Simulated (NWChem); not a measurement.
# H2CO (SMILES C=O): PBE0/jun-cc-pV(T+d)Z

What is the vertical ionisation energy of H2CO at PBE0/jun-cc-pV(T+d)Z? 

The calculation is run with NWChem 7.3.0.

**What was measured.**

NIST CCCBDB quotes, for the gas: vertical ionisation energy 10.88 eV; dipole moment 2.33 D.

How close the calculation comes is told below.

## (1) Starting point

H2CO: 4 atoms, total charge 0, spin state singlet. As SMILES, `C=O`. Geometry: relaxed at PBE0-D4/def2-TZVP.

Bond lengths: C1–O2 1.195 Å, C1–H3 1.109 Å, C1–H4 1.109 Å. Angles: O2–C1–H3 122.0°, O2–C1–H4 122.0°, H3–C1–H4 116.0°.

## (2) The energy at PBE0/jun-cc-pV(T+d)Z

Input file mol.nw:

```
START mol
TITLE "CH2O PBE0"
memory total 2200 mb
charge 0

GEOMETRY units angstroms noautosym nocenter noautoz
 C    -0.002800   -0.002200   -0.003300
 O     0.692000    0.544400    0.801300
 H    -0.544800    0.559700   -0.790500
 H    -0.144300   -1.101900   -0.007500
END

BASIS "ao basis" spherical bse
 * library "jun-cc-pV(T+d)Z"
END

DFT
 xc pbe0
 mult 1
 grid fine
 convergence energy 1e-08
 maxiter 100
 mulliken
 noprint "final vectors analysis"
END

TASK dft energy
```

Command:

```bash
$ nwchem mol.nw > mol.out
```

Standard output:

```text
[...]
          Wavefunction type:  closed shell.
          No. of atoms     :     4
          No. of electrons :    16
[...]
          Charge           :     0
          Spin multiplicity:     1
[...]
          AO basis - number of functions:   106
[...]
              XC Information
              --------------
                         PBE0 Method XC Functional
                     Hartree-Fock (Exact) Exchange  0.250
          PerdewBurkeErnzerhof Exchange Functional  0.750
            Perdew 1991 LDA Correlation Functional  1.000 local
           PerdewBurkeErnz. Correlation Functional  1.000 non-local
[...]
 d= 0,ls=0.0,diis     1   -114.3292240991 -1.46D+02  7.79D-03  7.48D-01     1.7
[...]
 d= 0,ls=0.0,diis    10   -114.4158409916 -1.97D-11  2.87D-08  4.75D-11    13.9
         Total DFT energy =     -114.415840991577
      One electron energy =     -217.799458303443
           Coulomb energy =       86.496963487907
    Exchange-Corr. energy =      -14.571421641074
 Nuclear repulsion energy =       31.458075465033
[...]
      Total Density - Mulliken Population Analysis
     ---------------------------------------------
    Atom       Charge   Shell Charges
 -----------   ------   -------------------------------------------------------
    1 C    6     6.00   1.96  0.19  0.81  0.29  0.00  0.82  1.35  0.36  0.00  0.04  0.12  0.03  0.01
    2 O    8     8.30   1.94  0.25  1.01  0.62  0.06  1.27  2.05  1.02  0.04  0.00  0.03  0.01  0.00
    3 H    1     0.85   0.27  0.46  0.09  0.01  0.02  0.00
    4 H    1     0.85   0.27  0.46  0.09  0.01  0.02  0.00
[...]
```

Run time: 15 s. Hardware: 1 thread of Intel Xeon Platinum 8488C (Sapphire Rapids), shared host; peak memory 0.11 GiB.

## (3) The doublet cation, same level

Input file ch2o.xyz:

```xyz
4

C     -0.002800    -0.002200    -0.003300
O      0.692000     0.544400     0.801300
H     -0.544800     0.559700    -0.790500
H     -0.144300    -1.101900    -0.007500
```

Input file ch2o.nw:

```
start ch2o
memory 2200 mb
charge 1

geometry units angstroms noautosym nocenter noautoz
  load format xyz ch2o.xyz
end

basis spherical bse
  * library "jun-cc-pV(T+d)Z"
end

dft
  xc pbe0
  mult 2
  grid fine
  convergence energy 1e-08
  maxiter 100
  mulliken
  print low
end

task dft energy
```

Command:

```bash
$ nwchem ch2o.nw > ch2o.out
```

Standard output:

```text
[...]
 d= 0,ls=0.0,diis     1   -113.6896008879 -1.45D+02  6.89D-03  7.81D-01     2.2
[...]
 d= 0,ls=0.0,diis    12   -114.0201070768 -6.26D-09  2.99D-07  1.13D-09    22.5
[...]
         Total DFT energy =     -114.020107076835
      One electron energy =     -211.778959881425
           Coulomb energy =       80.512203871233
    Exchange-Corr. energy =      -14.211426531675
 Nuclear repulsion energy =       31.458075465033
[...]
      Total Density - Mulliken Population Analysis
     ---------------------------------------------
    Atom       Charge   Shell Charges
 -----------   ------   -------------------------------------------------------
    1 C    6     5.74   1.96  0.20  0.84  0.26 -0.00  0.82  1.33  0.22 -0.00  0.03  0.07 -0.01  0.01
    2 O    8     7.87   1.94  0.27  1.06  0.59  0.03  1.22  1.94  0.76  0.00  0.00  0.03  0.01  0.00
    3 H    1     0.70   0.24  0.40  0.02  0.01  0.02  0.00
    4 H    1     0.70   0.24  0.40  0.02  0.01  0.02  0.00
[...]
      <S2> =      0.7595 (Exact =     0.7500)
[...]
```

Wall time 23 s (1 thread of Intel Xeon Platinum 8488C (Sapphire Rapids), shared host); peak memory 0.11 GiB.

## (4) What came out

At PBE0/jun-cc-pV(T+d)Z:

| quantity | value |
| --- | --- |
| singlet H2CO: total energy | -114.41584 Eh |
| singlet H2CO: dipole moment | 2.37 D |
| doublet cation: total energy | -114.02011 Eh |
| doublet cation: ⟨S²⟩ | 0.759 |
| vertical ionisation energy (to the doublet cation) | 10.768 eV |

Removing an electron at fixed nuclei costs 10.77 eV (248 kcal/mol). The measured vertical value is 10.88 eV (NIST CCCBDB): this level is 0.11 eV (1.0 %) too low. Mulliken charges (singlet H2CO) run from -0.30 on O2 to +0.15 on H3; they depend strongly on the basis. At PBE0/jun-cc-pV(T+d)Z: The measured dipole moment is 2.33 D (NIST CCCBDB); the computed value is 0.04 D (1.6 %) too high.
